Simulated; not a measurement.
CHClO2 (SMILES Cl.O=C=O), closed shell: a trajectory.

in.yaml

```yaml
crystal:
  periodic: [false, false, false]
  atoms:
    - {symbol: Cl, position_ang: [-0.134244, 0.354039, -2.841108]}
    - {symbol: H, position_ang: [0.020896, -0.156354, -1.675730]}
    - {symbol: O, position_ang: [-0.087640, 0.441224, 2.536292]}
    - {symbol: C, position_ang: [0.037276, -0.063858, 1.506425]}
    - {symbol: O, position_ang: [0.163812, -0.575051, 0.474022]}
basis:
  gaussian: {orbitals: def2-SVP}
hamiltonian: {xc: pbe0, dispersion: d4}
md: {n_steps: 30, timestep: 0.25, temperature: 300, ensemble: nvt_nose_hoover, seed: 224, initial_velocities: maxwell_boltzmann}
```

Launched with

```bash
dft run in.yaml --threads 2 --pin off --events-out ev --progress --plain --max-ram 5222MiB
```

Output of the program:

```
Functional definition: PBE0
  name "PBE0"
  cite "Adamo & Barone, J. Chem. Phys. 110, 6158 (1999) doi:10.1063/1.478522"
  cite "Perdew, Burke & Ernzerhof, Phys. Rev. Lett. 77, 3865 (1996) doi:10.1103/PhysRevLett.77.3865"
  parent pbe
  parameter a = 0.25
  parameter kappa = 0.804
  parameter beta = 0.06672455060314922
  exchange = (1 - a)*pbe_x(kappa = kappa, mu = beta*pi^2/3) + a*exact_x
  correlation = pbe_c(beta = beta)
661 factors; integrals over basis functions are off by at most 3.4e-4 eV
mean field evaluation 1: about -17650.4116 eV, gradient 4.2e1 eV
mean field evaluation 2: about -17646.7243 eV, gradient 6.4e1 eV
mean field evaluation 4: about -17653.3308 eV, gradient 2.8e0 eV
mean field evaluation 8: about -17653.3741 eV, gradient 2.4e-2 eV
mean field -17653.37405346 eV, -648.7495305778 hartree, gradient 1.4e-5 eV, S^2 0.000000; 0 other end points of the search recorded, 0 dependent functions left out
the calculation of the forces begins
reference -17653.37406881 eV, -648.7495311419 hartree; 20, 20 occupied and 45, 45 virtual orbitals, 661 factors
md step     0: t =     0.00 fs  T =   300.0 K  F+E_penalty+E_count = -17653.41979443 eV  E_kin = 0.116334 eV  conserved = -17653.30346043 eV  (24 SCF iters)
md step     1: t =     0.25 fs  T =   298.4 K  F+E_penalty+E_count = -17653.41917383 eV  E_kin = 0.115718 eV  conserved = -17653.30345624 eV  (25 SCF iters)
md step     2: t =     0.50 fs  T =   296.0 K  F+E_penalty+E_count = -17653.41821898 eV  E_kin = 0.114768 eV  conserved = -17653.30345095 eV  (25 SCF iters)
md step     3: t =     0.75 fs  T =   292.9 K  F+E_penalty+E_count = -17653.41701140 eV  E_kin = 0.113566 eV  conserved = -17653.30344503 eV  (24 SCF iters)
md step     4: t =     1.00 fs  T =   289.3 K  F+E_penalty+E_count = -17653.41564291 eV  E_kin = 0.112204 eV  conserved = -17653.30343898 eV  (23 SCF iters)
md step     5: t =     1.25 fs  T =   285.7 K  F+E_penalty+E_count = -17653.41420751 eV  E_kin = 0.110774 eV  conserved = -17653.30343334 eV  (24 SCF iters)
md step     6: t =     1.50 fs  T =   282.0 K  F+E_penalty+E_count = -17653.41279298 eV  E_kin = 0.109365 eV  conserved = -17653.30342862 eV  (23 SCF iters)
md step     7: t =     1.75 fs  T =   278.6 K  F+E_penalty+E_count = -17653.41147304 eV  E_kin = 0.108048 eV  conserved = -17653.30342522 eV  (24 SCF iters)
md step     8: t =     2.00 fs  T =   275.6 K  F+E_penalty+E_count = -17653.41030084 eV  E_kin = 0.106878 eV  conserved = -17653.30342344 eV  (24 SCF iters)
md step     9: t =     2.25 fs  T =   273.0 K  F+E_penalty+E_count = -17653.40930453 eV  E_kin = 0.105883 eV  conserved = -17653.30342339 eV  (23 SCF iters)
md step    10: t =     2.50 fs  T =   270.9 K  F+E_penalty+E_count = -17653.40848545 eV  E_kin = 0.105062 eV  conserved = -17653.30342501 eV  (24 SCF iters)
md step    11: t =     2.75 fs  T =   269.2 K  F+E_penalty+E_count = -17653.40781895 eV  E_kin = 0.104394 eV  conserved = -17653.30342808 eV  (24 SCF iters)
md step    12: t =     3.00 fs  T =   267.8 K  F+E_penalty+E_count = -17653.40725779 eV  E_kin = 0.103829 eV  conserved = -17653.30343225 eV  (24 SCF iters)
md step    13: t =     3.25 fs  T =   266.4 K  F+E_penalty+E_count = -17653.40673775 eV  E_kin = 0.103305 eV  conserved = -17653.30343707 eV  (25 SCF iters)
md step    14: t =     3.50 fs  T =   265.0 K  F+E_penalty+E_count = -17653.40618457 eV  E_kin = 0.102748 eV  conserved = -17653.30344204 eV  (24 SCF iters)
md step    15: t =     3.75 fs  T =   263.2 K  F+E_penalty+E_count = -17653.40552171 eV  E_kin = 0.102082 eV  conserved = -17653.30344674 eV  (25 SCF iters)
md step    16: t =     4.00 fs  T =   261.1 K  F+E_penalty+E_count = -17653.40467762 eV  E_kin = 0.101235 eV  conserved = -17653.30345064 eV  (24 SCF iters)
md step    17: t =     4.25 fs  T =   258.3 K  F+E_penalty+E_count = -17653.40359269 eV  E_kin = 0.100149 eV  conserved = -17653.30345346 eV  (25 SCF iters)
md step    18: t =     4.50 fs  T =   254.7 K  F+E_penalty+E_count = -17653.40222424 eV  E_kin = 0.098781 eV  conserved = -17653.30345499 eV  (24 SCF iters)
md step    19: t =     4.75 fs  T =   250.4 K  F+E_penalty+E_count = -17653.40055009 eV  E_kin = 0.097108 eV  conserved = -17653.30345514 eV  (25 SCF iters)
md step    20: t =     5.00 fs  T =   245.3 K  F+E_penalty+E_count = -17653.39857007 eV  E_kin = 0.095131 eV  conserved = -17653.30345396 eV  (24 SCF iters)
md step    21: t =     5.25 fs  T =   239.5 K  F+E_penalty+E_count = -17653.39630556 eV  E_kin = 0.092872 eV  conserved = -17653.30345148 eV  (25 SCF iters)
md step    22: t =     5.50 fs  T =   233.0 K  F+E_penalty+E_count = -17653.39379783 eV  E_kin = 0.090370 eV  conserved = -17653.30344797 eV  (25 SCF iters)
md step    23: t =     5.75 fs  T =   226.1 K  F+E_penalty+E_count = -17653.39110459 eV  E_kin = 0.087683 eV  conserved = -17653.30344369 eV  (25 SCF iters)
md step    24: t =     6.00 fs  T =   218.9 K  F+E_penalty+E_count = -17653.38829580 eV  E_kin = 0.084882 eV  conserved = -17653.30343889 eV  (25 SCF iters)
md step    25: t =     6.25 fs  T =   211.6 K  F+E_penalty+E_count = -17653.38544903 eV  E_kin = 0.082043 eV  conserved = -17653.30343397 eV  (24 SCF iters)
md step    26: t =     6.50 fs  T =   204.4 K  F+E_penalty+E_count = -17653.38264426 eV  E_kin = 0.079246 eV  conserved = -17653.30342919 eV  (25 SCF iters)
md step    27: t =     6.75 fs  T =   197.5 K  F+E_penalty+E_count = -17653.37995915 eV  E_kin = 0.076569 eV  conserved = -17653.30342483 eV  (24 SCF iters)
md step    28: t =     7.00 fs  T =   191.0 K  F+E_penalty+E_count = -17653.37746452 eV  E_kin = 0.074081 eV  conserved = -17653.30342113 eV  (25 SCF iters)
md step    29: t =     7.25 fs  T =   185.3 K  F+E_penalty+E_count = -17653.37522042 eV  E_kin = 0.071844 eV  conserved = -17653.30341828 eV  (24 SCF iters)
md step    30: t =     7.50 fs  T =   180.3 K  F+E_penalty+E_count = -17653.37327299 eV  E_kin = 0.069902 eV  conserved = -17653.30341642 eV  (25 SCF iters)
Total energy: -17653.37328844 eV, -648.7495024638 hartree
Atom 0 at    -0.138933     0.357319    -2.857921 Å, force     0.223975    -0.253628     0.676043 eV/Å
Atom 1 at     0.221353    -0.103350    -1.683215 Å, force    -0.237716     0.232731    -0.630577 eV/Å
Atom 2 at    -0.094757     0.438099     2.558633 Å, force     0.257988     0.062764    -0.772603 eV/Å
Atom 3 at     0.054405    -0.030960     1.505612 Å, force    -0.342156    -0.931539     0.000700 eV/Å
Atom 4 at     0.155829    -0.607231     0.490017 Å, force     0.097909     0.889672     0.726437 eV/Å
Dipole moment:     0.092606    -0.069011     0.369279 e Å

[the SCF lines of later steps are left out]
```

The run took about 23 s on 2 CPU threads of an Arm Neoverse V1 (shared host).
